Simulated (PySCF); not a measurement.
**thiophene (C₄H₄S): electronic excitations**

What electronic excitations should thiophene (C₄H₄S) (`c1ccsc1`) show?

The runs use PySCF 2.14.0, with density-fitted response routines of our own; the level of theory stands in each step. All values are computed, except where a source is named. Atoms are numbered from 0 throughout.

### Step 1. The starting structure

9 atoms, charge 0, multiplicity 1; geometry from: GFN2-xTB.

Bonds of the start (Å): C0–C1 1.41, C1–C2 1.36, C2–S3 1.72, S3–C4 1.72, C4–C0 1.36, C0–H5 1.08, C1–H6 1.08, C2–H7 1.07, C4–H8 1.07.

### Step 2. Excited states and response: CAM-B3LYP/def2-SVPD

Job settings and geometry (Å):

```
{"job": {"kind": "uv", "xc": "CAM-B3LYP", "basis": "def2-SVPD", "nstates": 8, "ntriplets": 3}, "charge": 0, "multiplicity": 1}
C     -0.745235    -0.654585    -0.012927
C      0.666940    -0.736630    -0.013657
C      1.257446     0.483923     0.004609
S      0.103597     1.758559     0.022667
C     -1.189894     0.626234     0.006180
H     -1.393330    -1.512461    -0.025164
H      1.211869    -1.663455    -0.027296
H      2.302529     0.721648     0.009087
H     -2.200360     0.982761     0.011321
```

Method: TDDFT CAM-B3LYP/def2-SVPD, vertical, gas phase, core orbitals frozen in the response.

Predict these results of the whole session: lowest singlet (CAM-B3LYP/def2-SVPD); brightest single state of those computed; lowest triplet.

**Answer**, as computed:

```
                                quantity                        value
    lowest singlet (CAM-B3LYP/def2-SVPD)  5.91 eV (210 nm), f = 0.080
brightest single state of those computed  state 2, 5.99 eV, f = 0.101
                          lowest triplet                      3.85 eV
```

In words: The lowest computed singlet (5.91 eV) lies 0.75 eV from the lowest measured one (5.16 eV): they may be different states (doubly excited ones can't be computed here), or differ by the method's error or as vertical against adiabatic energies. The lowest computed triplet (3.85 eV, vertical) stands against 3.74 eV for the lowest triplet in the measured list; the two are paired by order alone, not by symmetry. The first singlet state (HOMO→LUMO 0.95) lies at 5.91 eV and is bright; of the 8 states computed, the strongest absorption comes from state 2 at 5.99 eV (the last state computed is bright too, and its partners may lie past the list). The lowest triplet lies 2.06 eV below the lowest singlet (triplets in Tamm-Dancoff, singlets in full TDDFT).

**Sources of the measured values.**

Loos, Lipparini, Boggio-Pasqua, Scemama, Jacquemin (2019), arXiv:1912.04173, literature columns reports, for the gas: excitation to 3B 2(pi->pi*) 3.74 eV; excitation to 3A 1(pi->pi*) 4.62 eV; excitation to 1A 1(pi->pi*, first) 5.16 eV; excitation to 1B 2(pi->pi*) 5.99 eV.

The TDDFT CAM-B3LYP/def2-SVPD run behind this (9 atoms in its input) took 10 s on one thread (processor not recorded).
